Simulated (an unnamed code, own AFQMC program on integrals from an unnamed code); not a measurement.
# SiNH2 (doublet): quantum Monte Carlo beside coupled cluster as a fragment species, def2-TZVP


The runs use the unnamed code, Gaussian basis, and an in-house AFQMC program on its integrals; all values are calculated; def2-TZVP, frozen cores.

The runs, in order: PBE (unrestricted); r2SCAN (unrestricted); PBE0 (unrestricted); B3LYP (unrestricted); wB97M-V (unrestricted); B2PLYP (unrestricted); CCSD(T) on UHF; CCSDT(Q) on UHF; CCSD(T) on UHF; CCSD(T) on UHF; Phaseless AFQMC, CISD trial on UHF.

### 1 The geometry

The geometry is a PBE0/def2-SVP stationary point (not a proven minimum).

4 atoms, charge 0, spin multiplicity 2.

Atoms are counted from 1 here; the program's logs count them from 0.

Bond lengths: N1–Si2 1.607 Å, N1–H3 1.014 Å, Si2–H4 1.524 Å. Angles: Si2–N1–H3 135.2°, N1–Si2–H4 109.9°.

### 2 PBE (unrestricted)

in.yaml reads:

```yaml
crystal:
  periodic: [false, false, false]
  atoms:
    - {symbol: N, position_ang: [-0.457255, -0.376030, -0.002524]}
    - {symbol: Si, position_ang: [0.224101, 1.012583, 0.431700]}
    - {symbol: H, position_ang: [-1.090036, -1.035668, 0.437317]}
    - {symbol: H, position_ang: [1.100590, 1.535915, -0.699292]}
basis:
  gaussian: {orbitals: def2-TZVP}
magnetization: {spin_polarized: true, initial_magnetization: 1}
hamiltonian: {xc: {name: PBE}}
output: {orbitals: {seedname: orbitals}}
```

Command:

```bash
dft run in.yaml --threads 1 --pin off --events-out ev --progress --plain --max-ram 8192MiB --backend cpu
```

Output:

```text
Functional definition: PBE
  name "PBE"
  cite "Perdew, Burke & Ernzerhof, Phys. Rev. Lett. 77, 3865 (1996) doi:10.1103/PhysRevLett.77.3865"
  parent pbe
  parameter kappa = 0.804
  parameter beta = 0.06672455060314922
  exchange = pbe_x(kappa = kappa, mu = beta*pi^2/3)
  correlation = pbe_c(beta = beta)
495 factors; their error is unknown
mean field evaluation 1: about -9378.2673 eV, gradient 5.9e1 eV
mean field evaluation 2: about -9263.3938 eV, gradient 1.2e2 eV
mean field evaluation 4: about -9390.8890 eV, gradient 1.9e1 eV
mean field evaluation 8: about -9393.1974 eV, gradient 1.7e-1 eV
mean field evaluation 16: about -9393.1882 eV, gradient 5.9e-4 eV
mean field -9393.18821690 eV, -345.1933000395 hartree, gradient 6.6e-6 eV, S^2 0.754536; 0 other end points of the search recorded, 0 dependent functions left out
reference -9393.18824622 eV, -345.1933011170 hartree; 12, 11 occupied and 68, 69 virtual orbitals, 495 factors
Total energy: -9393.18824622 eV, -345.1933011170 hartree
```

Run time: 1.1 s. Hardware: 1 thread of AMD EPYC 7R13 (Zen 3), shared host; peak memory 1.6 GiB.

From the report: ⟨S²⟩ of the determinant 0.755 (pure doublet: 0.75).

### 3 r2SCAN (unrestricted)

in.yaml, as its differences from that of step 2:

```diff
@@ -10,3 +10,2 @@
 magnetization: {spin_polarized: true, initial_magnetization: 1}
-hamiltonian: {xc: {name: PBE}}
-output: {orbitals: {seedname: orbitals}}
+hamiltonian: {xc: {name: r2SCAN}}
```

Same command.

Output:

```text
Functional definition: r2SCAN
  name "r2SCAN"
  cite "Furness, Kaplan, Ning, Perdew & Sun, J. Phys. Chem. Lett. 11, 8208 (2020) doi:10.1021/acs.jpclett.0c02405"
  cite "Furness, Kaplan, Ning, Perdew & Sun, J. Phys. Chem. Lett. 11, 9248 (2020) doi:10.1021/acs.jpclett.0c03077"
  parent r2scan
  parameter k0 = 0.174
  parameter k1 = 0.065
  parameter a1 = 4.9479
  exchange = r2scan_x(k0 = k0, k1 = k1, a1 = a1)
  correlation = r2scan_c
495 factors; their error is unknown
mean field evaluation 1: about -9384.6871 eV, gradient 5.4e1 eV
mean field evaluation 2: about -9287.7031 eV, gradient 1.1e2 eV
mean field evaluation 4: about -9396.3843 eV, gradient 1.3e1 eV
mean field evaluation 8: about -9397.3859 eV, gradient 1.3e-1 eV
mean field evaluation 16: about -9397.3784 eV, gradient 1.9e-3 eV
mean field -9397.37841939 eV, -345.3472871408 hartree, gradient 6.0e-5 eV, S^2 0.761495; 0 other end points of the search recorded, 0 dependent functions left out
reference -9397.37843050 eV, -345.3472875489 hartree; 12, 11 occupied and 68, 69 virtual orbitals, 495 factors
Total energy: -9397.37843050 eV, -345.3472875489 hartree
```

Wall time 2.4 s (1 thread of AMD EPYC 7R13 (Zen 3), shared host); peak memory 1.6 GiB.

From the report: ⟨S²⟩ of the determinant 0.761 (pure doublet: 0.75).

### 4 PBE0 (unrestricted)

in.yaml, as its differences from that of step 3:

```diff
@@ -10,2 +10,3 @@
 magnetization: {spin_polarized: true, initial_magnetization: 1}
-hamiltonian: {xc: {name: r2SCAN}}
+hamiltonian: {xc: {name: PBE0}}
+output: {orbitals: {seedname: orbitals}}
```

Same command.

Output:

```text
Functional definition: PBE0
  name "PBE0"
  cite "Adamo & Barone, J. Chem. Phys. 110, 6158 (1999) doi:10.1063/1.478522"
  cite "Perdew, Burke & Ernzerhof, Phys. Rev. Lett. 77, 3865 (1996) doi:10.1103/PhysRevLett.77.3865"
  parent pbe
  parameter a = 0.25
  parameter kappa = 0.804
  parameter beta = 0.06672455060314922
  exchange = (1 - a)*pbe_x(kappa = kappa, mu = beta*pi^2/3) + a*exact_x
  correlation = pbe_c(beta = beta)
511 factors; their error is unknown
mean field evaluation 1: about -9383.2488 eV, gradient 4.9e1 eV
mean field evaluation 2: about -9312.3497 eV, gradient 1.0e2 eV
mean field evaluation 4: about -9393.5189 eV, gradient 5.5e0 eV
mean field evaluation 8: about -9393.7092 eV, gradient 8.8e-2 eV
mean field evaluation 16: about -9393.7449 eV, gradient 5.0e-4 eV
mean field -9393.74487069 eV, -345.2137566890 hartree, gradient 7.6e-6 eV, S^2 0.760432; 0 other end points of the search recorded, 0 dependent functions left out
reference -9393.74489306 eV, -345.2137575111 hartree; 12, 11 occupied and 68, 69 virtual orbitals, 511 factors
Total energy: -9393.74489306 eV, -345.2137575111 hartree
```

It took 1.2 s on 1 thread of AMD EPYC 7R13 (Zen 3), shared host; peak memory 1.6 GiB.

From the report: ⟨S²⟩ of the determinant 0.760 (pure doublet: 0.75).

### 5 B3LYP (unrestricted)

in.yaml, as its differences from that of step 4:

```diff
@@ -10,3 +10,2 @@
 magnetization: {spin_polarized: true, initial_magnetization: 1}
-hamiltonian: {xc: {name: PBE0}}
-output: {orbitals: {seedname: orbitals}}
+hamiltonian: {xc: {name: B3LYP}}
```

Launched as before.

Output:

```text
Functional definition: B3LYP
  name "B3LYP"
  cite "Stephens, Devlin, Chabalowski & Frisch, J. Phys. Chem. 98, 11623 (1994) doi:10.1021/j100096a001"
  cite "Becke, Phys. Rev. A 38, 3098 (1988) doi:10.1103/PhysRevA.38.3098"
  cite "Lee, Yang & Parr, Phys. Rev. B 37, 785 (1988) doi:10.1103/PhysRevB.37.785"
  cite "Vosko, Wilk & Nusair, Can. J. Phys. 58, 1200 (1980) doi:10.1139/p80-159"
  parameter a0 = 0.2
  parameter ax = 0.72
  parameter ac = 0.81
  exchange = (1 - a0 - ax)*slater_x + ax*b88_x + a0*exact_x
  correlation = (1 - ac)*vwn_rpa_c + ac*lyp_c
504 factors; their error is unknown
mean field evaluation 1: about -9387.3413 eV, gradient 5.4e1 eV
mean field evaluation 2: about -9302.6786 eV, gradient 1.1e2 eV
mean field evaluation 4: about -9399.2048 eV, gradient 7.6e0 eV
mean field evaluation 8: about -9399.5566 eV, gradient 8.8e-2 eV
mean field evaluation 16: about -9399.5837 eV, gradient 2.4e-3 eV
mean field -9399.58369486 eV, -345.4283295195 hartree, gradient 7.1e-5 eV, S^2 0.758417; 0 other end points of the search recorded, 0 dependent functions left out
reference -9399.58388285 eV, -345.4283364280 hartree; 12, 11 occupied and 68, 69 virtual orbitals, 504 factors
Total energy: -9399.58388285 eV, -345.4283364280 hartree
```

Run time: 1.3 s. Hardware: 1 thread of AMD EPYC 7R13 (Zen 3), shared host; peak memory 1.6 GiB.

From the report: ⟨S²⟩ of the determinant 0.758 (pure doublet: 0.75).

### 6 wB97M-V (unrestricted)

in.yaml, as its differences from that of step 5:

```diff
@@ -10,2 +10,3 @@
 magnetization: {spin_polarized: true, initial_magnetization: 1}
-hamiltonian: {xc: {name: B3LYP}}
+hamiltonian: {xc: {name: wB97M-V}}
+output: {orbitals: {seedname: orbitals}}
```

Same command.

Output:

```text
Functional definition: wB97M-V
  name "wB97M-V"
  cite "Mardirossian & Head-Gordon, J. Chem. Phys. 144, 214110 (2016) doi:10.1063/1.4952647"
  cite "Becke, J. Chem. Phys. 107, 8554 (1997) doi:10.1063/1.475007"
  cite "Vydrov & Van Voorhis, J. Chem. Phys. 133, 244103 (2010) doi:10.1063/1.3521275"
  # Of w^i u^j: cxij and so on, Table III.
  parameter omega = 0.3/bohr
  parameter cx = 0.15
  parameter cx01 = 1.007
  parameter cx10 = 0.259
  parameter css00 = 0.443
  parameter css04 = -1.437
  parameter css10 = -4.535
  parameter css20 = -3.390
  parameter css43 = 4.278
  parameter cos00 = 1.000
  parameter cos10 = 1.358
  parameter cos20 = 2.924
  parameter cos21 = -8.812
  parameter cos60 = -1.390
  parameter cos61 = 9.142
  parameter b = 6.0
  parameter c = 0.01
  gx(w, u) = 1 - cx + cx01*u + cx10*w
  gss(w, u) = css00 + css04*u^4 + css10*w + css20*w^2 + css43*w^4*u^3
  gos(w, u) = cos00 + cos10*w + (cos20 + cos21*u)*w^2 + (cos60 + cos61*u)*w^6
  exchange = spin_sum(e_x_unif_sr(omega)*gx(b97_w, b97_u_x)) + cx*exact_x_sr(omega) + exact_x_lr(omega)
  correlation = spin_sum(e_c_pw_mod_same_spin*gss(b97_w, b97_u_same))
      + integral(e_c_pw_mod_opposite_spin*gos(b97_w_opposite, b97_u_opposite)) + vv10(b, c)
495 factors; their error is unknown
124 factors; integrals over basis functions are off by at most 1.7e-5 eV
mean field evaluation 1: about -9390.0027 eV, gradient 4.2e1 eV
mean field evaluation 2: about -9373.3656 eV, gradient 6.9e1 eV
mean field evaluation 4: about -9397.6245 eV, gradient 1.3e0 eV
mean field evaluation 8: about -9397.6466 eV, gradient 1.4e-1 eV
mean field evaluation 16: about -9397.6654 eV, gradient 3.0e-3 eV
mean field -9397.66544854 eV, -345.3578352674 hartree, gradient 1.7e-5 eV, S^2 0.757530; 0 other end points of the search recorded, 0 dependent functions left out
reference -9397.66548477 eV, -345.3578365989 hartree; 12, 11 occupied and 68, 69 virtual orbitals, 495 factors
Total energy: -9397.66548477 eV, -345.3578365989 hartree
```

Run time: 4.8 s. Hardware: 1 thread of AMD EPYC 7R13 (Zen 3), shared host; peak memory 1.6 GiB.

From the report: ⟨S²⟩ of the determinant 0.758 (pure doublet: 0.75).

### 7 B2PLYP (unrestricted)

in.yaml, as its differences from that of step 6:

```diff
@@ -10,3 +10,3 @@
 magnetization: {spin_polarized: true, initial_magnetization: 1}
-hamiltonian: {xc: {name: wB97M-V}}
-output: {orbitals: {seedname: orbitals}}
+hamiltonian: {xc: {name: B2PLYP}}
+correlation: {electrons: outside_noble_gas}
```

The command is unchanged.

Output:

```text
Functional definition: B2PLYP
  name "B2PLYP"
  cite "Grimme, J. Chem. Phys. 124, 034108 (2006) doi:10.1063/1.2148954"
  cite "Becke, Phys. Rev. A 38, 3098 (1988) doi:10.1103/PhysRevA.38.3098"
  cite "Lee, Yang & Parr, Phys. Rev. B 37, 785 (1988) doi:10.1103/PhysRevB.37.785"
  parameter a = 0.53
  parameter c = 0.27
  exchange = (1 - a)*b88_x + a*exact_x
  correlation = (1 - c)*lyp_c + c*(mp2_os + mp2_ss)
520 factors; integrals over basis functions are off by at most 9.1e-4 eV
mean field evaluation 1: about -9383.8432 eV, gradient 4.2e1 eV
mean field evaluation 2: about -9383.8848 eV, gradient 4.2e1 eV
mean field evaluation 4: about -9391.1414 eV, gradient 7.9e0 eV
mean field evaluation 8: about -9391.6031 eV, gradient 9.6e-1 eV
mean field evaluation 16: about -9391.6268 eV, gradient 3.6e-2 eV
mean field evaluation 32: about -9391.3654 eV, gradient 1.8e0 eV
mean field evaluation 64: about -9389.2037 eV, gradient 7.7e0 eV
mean field -9391.62683235 eV, -345.1359202154 hartree, gradient 4.6e-6 eV, S^2 0.773675; 4 other end points of the search recorded, 0 dependent functions left out
6 core orbitals not correlated: weight in the atoms' cores, before any rotation towards them, 1.000 or more for the frozen orbitals, at most 0.000 for the correlated occupied ones
reference -9391.62695300 eV, -345.1359246492 hartree; 6, 5 occupied and 68, 69 virtual orbitals, 520 factors
second order -10.47477729 eV of doubles, -0.00000000 eV of singles
Total energy: -9394.45514286 eV, -345.2398587098 hartree
```

Wall time 3.9 s (1 thread of AMD EPYC 7R13 (Zen 3), shared host); peak memory 1.6 GiB.

From the report: ⟨S²⟩ of the determinant 0.774 (pure doublet: 0.75).

### 8 CCSD(T) on UHF

in.yaml, as its differences from that of step 7:

```diff
@@ -10,3 +10,2 @@
 magnetization: {spin_polarized: true, initial_magnetization: 1}
-hamiltonian: {xc: {name: B2PLYP}}
-correlation: {electrons: outside_noble_gas}
+correlation: {method: ccsd_t, electrons: outside_noble_gas, hamiltonian_folder: ham}
```

Command:

```bash
dft run in.yaml --threads 1 --pin off --events-out ev --progress --plain --max-ram 24576MiB --backend cuda --devices 0, --max-vram 18GiB
```

Output:

```text
Functional definition: HF
  name "HF"
  cite "Fock, Z. Phys. 61, 126 (1930) doi:10.1007/BF01340294"
  parent pbe
  exchange = exact_x
  correlation = 0
520 factors; integrals over basis functions are off by at most 9.1e-4 eV
mean field evaluation 1: about -9369.9661 eV, gradient 3.0e1 eV
mean field evaluation 2: about -9369.9742 eV, gradient 3.0e1 eV
mean field evaluation 4: about -9374.2292 eV, gradient 2.8e0 eV
mean field evaluation 8: about -9374.3588 eV, gradient 4.0e-1 eV
mean field evaluation 16: about -9374.4087 eV, gradient 2.1e-2 eV
mean field evaluation 32: about -9374.3863 eV, gradient 2.9e-1 eV
mean field evaluation 64: about -9373.7716 eV, gradient 5.0e0 eV
mean field evaluation 96: about -9374.2629 eV, gradient 1.6e-1 eV
mean field evaluation 128: about -9374.2684 eV, gradient 1.7e-1 eV
mean field evaluation 160: about -9372.9875 eV, gradient 8.9e-4 eV
mean field evaluation 192: about -9371.9037 eV, gradient 2.3e-2 eV
mean field evaluation 224: about -9370.9436 eV, gradient 5.8e-3 eV
mean field evaluation 256: about -9371.6236 eV, gradient 6.6e-1 eV
mean field evaluation 288: about -9370.5564 eV, gradient 6.7e0 eV
mean field evaluation 320: about -9371.2814 eV, gradient 9.7e-1 eV
mean field evaluation 352: about -9372.5981 eV, gradient 4.8e-3 eV
mean field evaluation 384: about -9368.6391 eV, gradient 1.0e0 eV
mean field evaluation 416: about -9369.3022 eV, gradient 5.5e0 eV
mean field evaluation 448: about -9368.3256 eV, gradient 2.7e-1 eV
mean field -9374.40873813 eV, -344.5031669240 hartree, gradient 2.1e-6 eV, S^2 0.836742; 15 other end points of the search recorded, 0 dependent functions left out
determinant -9374.40873813 eV, -344.5031669240 hartree, with singles and doubles -9383.20342071 eV, -344.8263655472 hartree
determinant -9372.98752717 eV, -344.4509383844 hartree, with singles and doubles -9381.07382303 eV, -344.7481042762 hartree
determinant -9372.59812859 eV, -344.4366282506 hartree, with singles and doubles -9380.46414442 eV, -344.7256990006 hartree
determinant -9371.90368517 eV, -344.4111079255 hartree, with singles and doubles -9380.30830639 eV, -344.7199720585 hartree
determinant -9371.63761506 eV, -344.4013300292 hartree, with singles and doubles -9379.43519317 eV, -344.6878857394 hartree
determinant -9371.27589990 eV, -344.3880372424 hartree, with singles and doubles -9380.56403910 eV, -344.7293700621 hartree
determinant -9370.94356071 eV, -344.3758240024 hartree, with singles and doubles -9378.80209076 eV, -344.6646196550 hartree
6 core orbitals not correlated: weight in the atoms' cores, before any rotation towards them, 1.000 or more for the frozen orbitals, at most 0.000 for the correlated occupied ones
reference -9374.40873813 eV, -344.5031669240 hartree; 6, 5 occupied and 68, 69 virtual orbitals, 520 factors
second order -7.95143032 eV of doubles, -0.00000000 eV of singles
cycle   1  -8.70908261 eV  change   -4.9e-1 eV  update   2.1e-2
cycle   2  -8.73096208 eV  change   -2.2e-2 eV  update   7.1e-3
cycle   3  -8.73103169 eV  change   -7.0e-5 eV  update   4.4e-3
cycle   4  -8.73830804 eV  change   -7.3e-3 eV  update   2.8e-3
cycle   5  -8.74115788 eV  change   -2.8e-3 eV  update   1.4e-3
cycle   6  -8.74236719 eV  change   -1.2e-3 eV  update   4.4e-4
cycle   7  -8.74268725 eV  change   -3.2e-4 eV  update   1.8e-4
cycle   8  -8.74282146 eV  change   -1.3e-4 eV  update   7.0e-5
cycle   9  -8.74280206 eV  change    1.9e-5 eV  update   3.1e-5
cycle  10  -8.74280030 eV  change    1.8e-6 eV  update   1.1e-5
perturbative correction -0.43718139 eV, -0.0160661198 hartree
Total energy: -9383.58871983 eV, -344.8405250287 hartree
```

It took 19 s on 1 × NVIDIA H100 80GB HBM3 with 1 thread of AMD EPYC 7R13 (Zen 3), shared host; peak host memory 1.6 GiB.

From the report: ⟨S²⟩ of the determinant 0.837 (pure doublet: 0.75); correlation -9.1800 eV; T1 0.050; largest double amplitude 0.08.

This run also writes the integrals to the folder ham.

### 9 CCSDT(Q) on UHF

in.yaml, as its differences from that of step 8:

```diff
@@ -10,2 +10,2 @@
 magnetization: {spin_polarized: true, initial_magnetization: 1}
-correlation: {method: ccsd_t, electrons: outside_noble_gas, hamiltonian_folder: ham}
+correlation: {method: ccsdt_q, electrons: outside_noble_gas}
```

Same command.

Output:

```text
Functional definition: HF
  name "HF"
  cite "Fock, Z. Phys. 61, 126 (1930) doi:10.1007/BF01340294"
  parent pbe
  exchange = exact_x
  correlation = 0
1047 factors; integrals over basis functions are off by at most 1.8e-7 eV
mean field evaluation 1: about -9369.9653 eV, gradient 3.0e1 eV
mean field evaluation 2: about -9369.9743 eV, gradient 3.0e1 eV
mean field evaluation 4: about -9374.2289 eV, gradient 2.8e0 eV
mean field evaluation 8: about -9374.3664 eV, gradient 3.5e-1 eV
mean field evaluation 16: about -9374.4088 eV, gradient 6.6e-4 eV
mean field evaluation 32: about -9374.4067 eV, gradient 1.4e-1 eV
mean field evaluation 64: about -9373.7712 eV, gradient 5.0e0 eV
mean field evaluation 96: about -9374.3250 eV, gradient 8.7e-1 eV
mean field evaluation 128: about -9372.8755 eV, gradient 2.5e0 eV
mean field evaluation 160: about -9371.3182 eV, gradient 3.5e0 eV
mean field evaluation 192: about -9370.9423 eV, gradient 2.0e-1 eV
mean field evaluation 224: about -9372.9875 eV, gradient 6.3e-3 eV
mean field evaluation 256: about -9374.1130 eV, gradient 1.2e0 eV
mean field evaluation 288: about -9366.4267 eV, gradient 3.2e1 eV
mean field evaluation 320: about -9372.5979 eV, gradient 7.9e-2 eV
mean field evaluation 352: about -9369.3695 eV, gradient 4.7e0 eV
mean field evaluation 384: about -9368.2856 eV, gradient 1.8e0 eV
mean field evaluation 416: about -9372.5754 eV, gradient 2.4e-1 eV
mean field -9374.40875990 eV, -344.5031677239 hartree, gradient 2.5e-6 eV, S^2 0.836742; 15 other end points of the search recorded, 0 dependent functions left out
determinant -9374.40875990 eV, -344.5031677239 hartree, with singles and doubles -9383.20345908 eV, -344.8263669573 hartree
determinant -9372.98754801 eV, -344.4509391502 hartree, with singles and doubles -9381.07386791 eV, -344.7481059256 hartree
determinant -9372.59815220 eV, -344.4366291180 hartree, with singles and doubles -9380.46417067 eV, -344.7256999653 hartree
determinant -9371.90370966 eV, -344.4111088255 hartree, with singles and doubles -9380.30833651 eV, -344.7199731655 hartree
determinant -9371.63763801 eV, -344.4013308726 hartree, with singles and doubles -9379.43522990 eV, -344.6878870893 hartree
determinant -9371.27592309 eV, -344.3880380947 hartree, with singles and doubles -9380.56407296 eV, -344.7293713067 hartree
determinant -9370.94358551 eV, -344.3758249137 hartree, with singles and doubles -9378.80208999 eV, -344.6646196269 hartree
6 core orbitals not correlated: weight in the atoms' cores, before any rotation towards them, 1.000 or more for the frozen orbitals, at most 0.000 for the correlated occupied ones
reference -9374.40875990 eV, -344.5031677239 hartree; 6, 5 occupied and 68, 69 virtual orbitals, 1047 factors
second order -7.95145531 eV of doubles, -0.00000000 eV of singles
cycle   1  -8.20158309 eV  change   -2.5e-1 eV  update   1.2e-1
cycle   2  -8.76797023 eV  change   -5.7e-1 eV  update   6.3e-2
cycle   3  -9.23183624 eV  change   -4.6e-1 eV  update   4.4e-2
cycle   4  -9.21275937 eV  change    1.9e-2 eV  update   2.4e-2
cycle   5  -9.17711563 eV  change    3.6e-2 eV  update   1.8e-2
cycle   6  -9.22036857 eV  change   -4.3e-2 eV  update   8.8e-3
cycle   7  -9.22851808 eV  change   -8.1e-3 eV  update   4.9e-3
cycle   8  -9.22345441 eV  change    5.1e-3 eV  update   2.0e-3
cycle   9  -9.22501024 eV  change   -1.6e-3 eV  update   1.0e-3
cycle  10  -9.22529035 eV  change   -2.8e-4 eV  update   4.2e-4
cycle  11  -9.22494943 eV  change    3.4e-4 eV  update   2.3e-4
cycle  12  -9.22544727 eV  change   -5.0e-4 eV  update   1.3e-4
cycle  13  -9.22543199 eV  change    1.5e-5 eV  update   7.0e-5
cycle  14  -9.22549520 eV  change   -6.3e-5 eV  update   4.4e-5
cycle  15  -9.22552011 eV  change   -2.5e-5 eV  update   2.9e-5
cycle  16  -9.22549559 eV  change    2.5e-5 eV  update   1.8e-5
cycle  17  -9.22549623 eV  change   -6.5e-7 eV  update   9.3e-6
cycle  18  -9.22549858 eV  change   -2.3e-6 eV  update   4.7e-6
cycle  19  -9.22550077 eV  change   -2.2e-6 eV  update   2.6e-6
cycle  20  -9.22550481 eV  change   -4.0e-6 eV  update   1.6e-6
cycle  21  -9.22550619 eV  change   -1.4e-6 eV  update   8.4e-7
cycle  22  -9.22550630 eV  change   -1.1e-7 eV  update   4.5e-7
perturbative correction -0.04813933 eV, -0.0017690877 hartree
Total energy: -9383.68240553 eV, -344.8439679148 hartree
```

Run time: 26 s. Hardware: 1 × NVIDIA H100 80GB HBM3 with 1 thread of AMD EPYC 7R13 (Zen 3), shared host; peak host memory 1.6 GiB.

From the report: ⟨S²⟩ of the determinant 0.837 (pure doublet: 0.75); correlation -9.2736 eV; T1 0.056; largest double amplitude 0.10.

(Continued in part 2 of 2.)
